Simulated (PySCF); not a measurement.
**Propylene oxide (C3H6O): geometry, NMR shifts, spin-spin couplings, electronic excitations and core binding energies**

Aim: predict the NMR shifts, spin-spin couplings, electronic excitations and core binding energies of Propylene oxide (C3H6O) (`C[C@@H]1CO1`).

The runs use PySCF 2.14.0, with density-fitted response routines of our own; the level of theory stands in each step. All values are computed, except where a source is named. Atoms are numbered from 0 throughout.

### Step 1. The molecule as given

10 atoms, charge 0, multiplicity 1; geometry from: MMFF94s. The atoms were then displaced at random by about 0.03 Å, so the start is not that level's minimum.

Bonds of the start (Å): C0–C1 1.46, C1–C2 1.46, C2–O3 1.41, O3–C1 1.51, C0–H4 1.02, C0–H5 1.07, C0–H6 1.17, C1–H7 1.09, C2–H8 1.12, C2–H9 1.08.

### Step 2. Geometry optimisation at PBE0-D3(BJ)/def2-SVP

What the job is given:

```
{"job": {"xc": "PBE0", "basis": "def2-SVP", "d3": "d3bj", "grid": 1, "shake": 0.03, "kind": "geom"}, "charge": 0, "multiplicity": 1}
C     -1.134520    -0.278840     0.269570
C     -0.009340     0.402460    -0.365490
C      1.327500    -0.121540    -0.107860
O      0.984250     1.068950     0.559210
H     -0.981790    -0.677940     1.195850
H     -1.608470    -0.965140    -0.407520
H     -1.944640     0.547300     0.406620
H     -0.145130     0.925310    -1.315710
H      1.492010    -0.993280     0.575420
H      2.144790     0.015970    -0.805670
```

Run with:

```bash
> OMP_NUM_THREADS=1 python probes_run.py task.json out
```

One launch serves the whole session: the jobs run in the order shown.

**Question.** This job is followed by: GIAO PBE0/pcSseg-1 NMR shielding, non-relativistic, gas phase; B3LYP/pcJ-1 indirect spin-spin coupling, non-relativistic, gas phase; TDDFT B3LYP/def2-SVPD, vertical, gas phase, core orbitals frozen in the response; GIAO WP04/pcSseg-2 NMR shielding, non-relativistic, gas phase; delta-SCF UKS SCAN, pcX-2 on the ionised atom, pcseg-1 elsewhere, spin-free X2C. What will the session give for the following? point group; rotational constants (main isotopes); 13C shifts against TMS (PBE0/pcSseg-1); 1H shifts against TMS (PBE0/pcSseg-1, means over atoms taken as alike); 17O shifts against H2O (PBE0/pcSseg-1); largest coupling of the table (B3LYP/pcJ-1); lowest singlet (B3LYP/def2-SVPD); brightest single state of those computed; lowest triplet; vertical ionisation energy (ΔSCF); C1s binding energies, SCAN/pcX-2; O1s binding energies, SCAN/pcX-2; range of the shift of C1.

As calculated:

| quantity | value |
| --- | --- |
| point group | C1 |
| rotational constants (main isotopes) | 18.47, 6.69, 6.00 GHz |
| 13C shifts against TMS (PBE0/pcSseg-1) | 46.5, 45.7, 20.1 ppm |
| 1H shifts against TMS (PBE0/pcSseg-1, means over atoms taken as alike) | 2.52, 2.48, 2.10, 1.21 ppm |
| 17O shifts against H2O (PBE0/pcSseg-1) | 20.4 ppm |
| largest coupling of the table (B3LYP/pcJ-1) | 1J(C,H) C2–H8, 180.3 Hz |
| lowest singlet (B3LYP/def2-SVPD) | 7.30 eV (170 nm), f = 0.015 |
| brightest single state of those computed | state 9, 8.91 eV, f = 0.052 |
| lowest triplet | 7.18 eV |
| vertical ionisation energy (ΔSCF) | 10.33 eV |
| C1s binding energies, SCAN/pcX-2 | C1 292.30, C2 292.17, C0 291.01 eV |
| O1s binding energies, SCAN/pcX-2 | O3 538.41 eV |
| range of the shift of C1 | 45.7 to 52.1 ppm |

The start was shaken at random, so part of the energy gained undoes that. At PBE0/pcSseg-1: Shielding is most anisotropic at O3 (span 272 ppm, paramagnetic term -82 ppm). In the run at B3LYP/pcJ-1, the largest coupling of the table is C2–H8, 180.3 Hz, of which the Fermi-contact term gives 179.4 Hz. Couplings across rotatable bonds belong to this one conformer; where others are populated, the observed values are averages. The orbital energy would give 7.63 eV for ionisation, ΔSCF gives 10.33 eV. The dipole moment, 1.96 D, compares with 2.01 D measured. C1 (epoxide ring carbon) binds its C1s electron 1.29 eV more tightly than C0 (methyl carbon). Across the 2 runs the shift of C1 moves most, between 45.7 (PBE0/pcSseg-1) and 52.1 ppm (WP04/pcSseg-2).

**Sources of the measured values.**

NIST CCCBDB Release 22 (SRD 101), experimental dipoles reports, for the gas: dipole moment 2.01 D.

Run times: 6 timed runs behind this (inputs of 10 atoms) needed 6.9 to 39 s of wall time each (median 25 s), on one thread of Intel Xeon Platinum 8259CL. Among them: PBE0/pcSseg-1 NMR shielding, 6.9 s; B3LYP/pcJ-1 indirect spin-spin coupling, 11 s; WP04/pcSseg-2 NMR shielding, 23 s; PBE0-D3(BJ)/def2-SVP geometry optimisation, 26 s; TDDFT B3LYP/def2-SVPD, 39 s. Each time covers all that its run computed. The hosts were shared, so the times are rough.
